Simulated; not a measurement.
# Si₂+ (doublet): one geometry, many settings

What do other methods and options give for Si₂+ (doublet) at this geometry, and how long do they take?

Program: an electronic-structure code, Gaussian basis. Level of theory: the settings change from run to run. These are calculated values, not measurements.

15 further runs of the same task are left out: 2 that didn't finish, 13 set aside as unsound or not needed.

**1. What is computed**

The geometry is a PBE0/def2-TZVP stationary point (not a proven minimum) of the parent state, kept for this charge and spin.

2 atoms, charge 1, spin multiplicity 2.

Atoms are counted from 1 here; the program's logs count them from 0.

Bond lengths: Si1–Si2 2.255 Å.

**2. HF/aug-cc-pVDZ**

File in.yaml:

```yaml
crystal:
  periodic: [false, false, false]
  atoms:
    - {symbol: Si, position_ang: [0.000000, 0.000000, 0.000000]}
    - {symbol: Si, position_ang: [0.000000, 0.000000, 2.254714]}
basis:
  gaussian: {orbitals: aug-cc-pVDZ}
total_charge: 1
magnetization: {spin_polarized: true, initial_magnetization: 1}
hamiltonian: {xc: hf}
output: {orbitals: {seedname: orbitals}}
```

Run with:

```
> dft run in.yaml --threads 1 --pin off --events-out ev --progress --plain --max-ram 2393MiB
```

Standard output:

```text
Functional definition: HF
  name "HF"
  cite "Fock, Z. Phys. 61, 126 (1930) doi:10.1007/BF01340294"
  parent pbe
  exchange = exact_x
  correlation = 0
560 factors; integrals over basis functions are off by at most 6.3e-4 eV
mean field evaluation 1: about -15711.7967 eV, gradient 6.1e0 eV
mean field evaluation 2: about -15711.7970 eV, gradient 6.1e0 eV
mean field evaluation 4: about -15712.2159 eV, gradient 6.2e-1 eV
mean field evaluation 8: about -15712.2268 eV, gradient 1.9e-3 eV
mean field evaluation 16: about -15712.3225 eV, gradient 7.5e-1 eV
mean field evaluation 32: about -15714.5166 eV, gradient 6.6e-6 eV
mean field evaluation 64: about -15712.8624 eV, gradient 6.8e-3 eV
mean field evaluation 96: about -15714.3996 eV, gradient 4.3e-1 eV
mean field evaluation 128: about -15714.4500 eV, gradient 1.9e-1 eV
mean field evaluation 160: about -15714.1727 eV, gradient 8.9e-4 eV
mean field evaluation 192: about -15714.4741 eV, gradient 1.3e0 eV
mean field -15714.51658102 eV, -577.4978326704 hartree, gradient 6.5e-6 eV, S^2 1.866194; 11 other end points of the search recorded, 0 dependent functions left out
reference -15714.51658102 eV, -577.4978326704 hartree; 14, 13 occupied and 40, 41 virtual orbitals, 560 factors
Total energy: -15714.51658102 eV, -577.4978326704 hartree
```

Wall time 2.6 s (1 thread of Arm Neoverse V2, shared host).

From the report: ⟨S²⟩ of the determinant 1.866 (pure doublet: 0.75). The determinant is far from a pure spin state, so its energy mixes those of several spin states (harmless only where they are near-degenerate, as at dissociation).

**3. HF/STO-3G**

Edit in.yaml of step 2 so:

```diff
@@ -6,3 +6,3 @@
 basis:
-  gaussian: {orbitals: aug-cc-pVDZ}
+  gaussian: {orbitals: STO-3G}
 total_charge: 1
@@ -10,2 +10,3 @@
 hamiltonian: {xc: hf}
+accuracy: high
 output: {orbitals: {seedname: orbitals}}
```

Same command.

Standard output, cut to the lines that bear on the results:

```text
Functional definition: HF
  name "HF"
  cite "Fock, Z. Phys. 61, 126 (1930) doi:10.1007/BF01340294"
  parent pbe
[...]
299 factors; integrals over basis functions are off by at most 6.7e-9 eV
[...]
mean field -15535.04763915 eV, -570.9024707052 hartree, gradient 3.4e-9 eV, S^2 1.652462; 10 other end points of the search recorded, 0 dependent functions left out
reference -15535.04763915 eV, -570.9024707052 hartree; 14, 13 occupied and 4, 5 virtual orbitals, 299 factors
Total energy: -15535.04763915 eV, -570.9024707052 hartree
```

It took 0.33 s on 1 thread of Arm Neoverse V2, shared host.

From the report: ⟨S²⟩ of the determinant 1.652 (pure doublet: 0.75). The determinant is far from a pure spin state, so its energy mixes those of several spin states (harmless only where they are near-degenerate, as at dissociation).

**4. BCCD(T) on UHF/cc-pVDZ**

File in.yaml:

```yaml
crystal:
  periodic: [false, false, false]
  atoms:
    - {symbol: Si, position_ang: [0.000000, 0.000000, 0.000000]}
    - {symbol: Si, position_ang: [0.000000, 0.000000, 2.254714]}
basis:
  gaussian: {orbitals: cc-pVDZ}
total_charge: 1
magnetization: {spin_polarized: true, initial_magnetization: 1}
correlation: {method: bccd_t, electrons: valence, diis_vectors: 12}
output: {forces: true}
```

Launched as before.

Standard output, cut to the lines that bear on the results:

```text
Functional definition: HF
  name "HF"
  cite "Fock, Z. Phys. 61, 126 (1930) doi:10.1007/BF01340294"
  parent pbe
[...]
370 factors; integrals over basis functions are off by at most 9.1e-4 eV
[...]
mean field -15714.42902626 eV, -577.4946150924 hartree, gradient 1.5e-6 eV, S^2 1.869729; 27 other end points of the search recorded, 0 dependent functions left out
determinant -15714.42902626 eV, -577.4946150924 hartree, with singles and doubles -15717.95519551 eV, -577.6241994221 hartree
determinant -15714.30255245 eV, -577.4899672657 hartree, with singles and doubles -15717.94591629 eV, -577.6238584171 hartree
determinant -15714.08870454 eV, -577.4821085000 hartree, with singles and doubles -15717.94115034 eV, -577.6236832717 hartree
determinant -15713.19080725 eV, -577.4491113833 hartree, with singles and doubles -15717.44314360 eV, -577.6053818618 hartree
[...]
10 core orbitals not correlated: weight in the atoms' cores, before any rotation towards them, 1.000 or more for the frozen orbitals, at most 0.000 for the correlated occupied ones
reference -15714.08870454 eV, -577.4821085000 hartree; 4, 3 occupied and 22, 23 virtual orbitals, 370 factors
second order -2.91221727 eV of doubles, -0.00000000 eV of singles
cycle   1  -3.84770583 eV  change    1.1e-2 eV  update   4.8e-3
[...]
cycle  13  -3.84946950 eV  change   -1.6e-7 eV  update   7.5e-7
perturbative correction -0.27053173 eV, -0.0099418575 hartree
WARN: the results are in doubt because among natural orbitals full CI differs from the method by +0.637 eV
[...]
Total energy: -15718.20870576 eV, -577.6335157523 hartree
Atom 0 at     0.000000     0.000000     0.000000 Å, force    -0.000000     0.000000    -0.856510 eV/Å
Atom 1 at     0.000000     0.000000     2.254714 Å, force    -0.000000     0.000000     0.856510 eV/Å
Dipole moment:     0.000000     0.000000    -0.000000 e Å
In doubt: among natural orbitals full CI differs from the method by +0.637 eV
```

Wall time 7.5 s (1 thread of Arm Neoverse V2, shared host).

From the report: ⟨S²⟩ of the determinant 1.807 (pure doublet: 0.75); correlation -4.1200 eV; largest double amplitude 0.13. The determinant is far from a pure spin state, so its energy mixes those of several spin states (harmless only where they are near-degenerate, as at dissociation). The program marks this result as in doubt; its last lines say why.

**5. CCSDT(Q)/B on ROHF/def2-mTZVP**

File in.yaml:

```yaml
crystal:
  periodic: [false, false, false]
  atoms:
    - {symbol: Si, position_ang: [0.000000, 0.000000, 0.000000]}
    - {symbol: Si, position_ang: [0.000000, 0.000000, 2.254714]}
basis:
  gaussian: {orbitals: def2-mTZVP}
total_charge: 1
magnetization: {spin_polarized: false, initial_magnetization: 1}
correlation: {method: ccsdt_q_b, electrons: outside_noble_gas}
output: {forces: true}
```

Launched as before.

Standard output, cut to the lines that bear on the results:

```text
Functional definition: HF
  name "HF"
  cite "Fock, Z. Phys. 61, 126 (1930) doi:10.1007/BF01340294"
  parent pbe
[...]
627 factors; integrals over basis functions are off by at most 1.6e-7 eV
[...]
mean field -15713.36488703 eV, -577.4555086971 hartree, gradient 2.2e-6 eV, S^2 0.750000; 14 other end points of the search recorded, 0 dependent functions left out
[...]
determinant -15713.36488703 eV, -577.4555086971 hartree, with singles and doubles -15717.17958806 eV, -577.5956963742 hartree
determinant -15712.71615213 eV, -577.4316681291 hartree, with singles and doubles -15717.01809486 eV, -577.5897616086 hartree
determinant -15711.82605279 eV, -577.3989575818 hartree, with singles and doubles -15716.58463086 eV, -577.5738321004 hartree
determinant -15713.36488703 eV, -577.4555086971 hartree, with singles and doubles -15717.17219543 eV, -577.5954247002 hartree
determinant -15712.71615213 eV, -577.4316681291 hartree, with singles and doubles -15717.00650094 eV, -577.5893355399 hartree
unrestricted determinant -15714.15368078 eV, -577.4844963328 hartree, S^2 1.8568
10 core orbitals not correlated: weight in the atoms' cores, before any rotation towards them, 1.000 or more for the frozen orbitals, at most 0.000 for the correlated occupied ones
reference -15713.36488703 eV, -577.4555086971 hartree; 4, 3 occupied and 30, 31 virtual orbitals, 627 factors
second order -2.83333113 eV of doubles, -0.02682256 eV of singles
cycle   1  -3.46459908 eV  change   -6.0e-1 eV  update   8.7e-2
[...]
cycle  23  -4.00614355 eV  change   -1.3e-8 eV  update   1.9e-7
perturbative correction -0.01501457 eV, -0.0005517753 hartree
[...]
Total energy: -15717.38604515 eV, -577.6032835323 hartree
Atom 0 at     0.000000     0.000000     0.000000 Å, force    -0.000000    -0.000000    -1.975205 eV/Å
Atom 1 at     0.000000     0.000000     2.254714 Å, force    -0.000000    -0.000000     1.975205 eV/Å
Dipole moment:     0.000000     0.000000     0.000000 e Å
```

It took 53 s on 1 thread of Arm Neoverse V2, shared host; peak memory 0.76 GiB.

From the report: correlation -4.0212 eV; T1 0.019; largest double amplitude 0.31.

**6. CCSDT(Q)/cc-pVDZ**

File in.yaml:

```yaml
crystal:
  periodic: [false, false, false]
  atoms:
    - {symbol: Si, position_ang: [0.000000, 0.000000, 0.000000]}
    - {symbol: Si, position_ang: [0.000000, 0.000000, 2.254714]}
basis:
  gaussian: {orbitals: cc-pVDZ}
total_charge: 1
magnetization: {spin_polarized: false, initial_magnetization: 1}
hamiltonian: {xc: {name: B3LYP}}
correlation: {method: ccsdt_q, electrons: outside_noble_gas, diis_vectors: 12}
accuracy: high
output: {forces: true}
```

Same command.

Standard output, cut to the lines that bear on the results:

```text
Functional definition: B3LYP
  name "B3LYP"
  cite "Stephens, Devlin, Chabalowski & Frisch, J. Phys. Chem. 98, 11623 (1994) doi:10.1021/j100096a001"
  cite "Becke, Phys. Rev. A 38, 3098 (1988) doi:10.1103/PhysRevA.38.3098"
  cite "Lee, Yang & Parr, Phys. Rev. B 37, 785 (1988) doi:10.1103/PhysRevB.37.785"
  cite "Vosko, Wilk & Nusair, Can. J. Phys. 58, 1200 (1980) doi:10.1139/p80-159"
[...]
694 factors; integrals over basis functions are off by at most 3.0e-9 eV
[...]
mean field -15743.77387228 eV, -578.5730182932 hartree, gradient 2.6e-8 eV, S^2 0.750000; 14 other end points of the search recorded, 0 dependent functions left out
[...]
unrestricted determinant -15714.42906644 eV, -577.4946165689 hartree, S^2 1.8697
10 core orbitals not correlated: weight in the atoms' cores, before any rotation towards them, 1.000 or more for the frozen orbitals, at most 0.000 for the correlated occupied ones
reference -15713.34496169 eV, -577.4547764542 hartree; 4, 3 occupied and 22, 23 virtual orbitals, 694 factors
second order -3.10799552 eV of doubles, -0.15488433 eV of singles
cycle   1  -3.87811774 eV  change   -6.2e-1 eV  update   8.5e-2
[...]
cycle  35  -4.40075779 eV  change   2.7e-10 eV  update  3.7e-10
perturbative correction -0.01751565 eV, -0.0006436883 hartree
[...]
Total energy: -15717.76323513 eV, -577.6171450085 hartree
Atom 0 at     0.000000     0.000000     0.000000 Å, force    -0.000000    -0.000000    -2.542865 eV/Å
Atom 1 at     0.000000     0.000000     2.254714 Å, force    -0.000000     0.000000     2.542865 eV/Å
Dipole moment:     0.000000     0.000000     0.000000 e Å
```

It took 50 s on 1 thread of Arm Neoverse V2, shared host; peak memory 0.51 GiB.

From the report: correlation -4.4183 eV; T1 0.017; largest double amplitude 0.31. The orbitals are Kohn-Sham ones, so correlation energy and T1 don't compare with those on Hartree-Fock orbitals.

**7. The runs in one table**

 † marks a result that the program doubts.

```csv
level,correlated,functions,energy (eV),time
HF/aug-cc-pVDZ,,54,-15714.5166,2.6 s
HF/STO-3G,,18,-15535.0476,0.33 s
BCCD(T) on UHF/cc-pVDZ †,valence,36,-15718.2087,7.5 s
CCSDT(Q)/B on ROHF/def2-mTZVP,outside noble gas,44,-15717.3860,53 s
CCSDT(Q)/cc-pVDZ (on B3LYP orbitals),outside noble gas,36,-15717.7632,50 s
```

**8. Results**

```
quantity                                value
    runs                                    5
quickest                    HF/STO-3G, 0.33 s
 slowest  CCSDT(Q)/B on ROHF/def2-mTZVP, 53 s
```

What this shows: Total energies in different bases, with other cores or another treatment of relativity can't be set against each other. CCSDT(Q)/B on ROHF/def2-mTZVP took 159 times as long as HF/STO-3G; the jobs differ in more than the method.
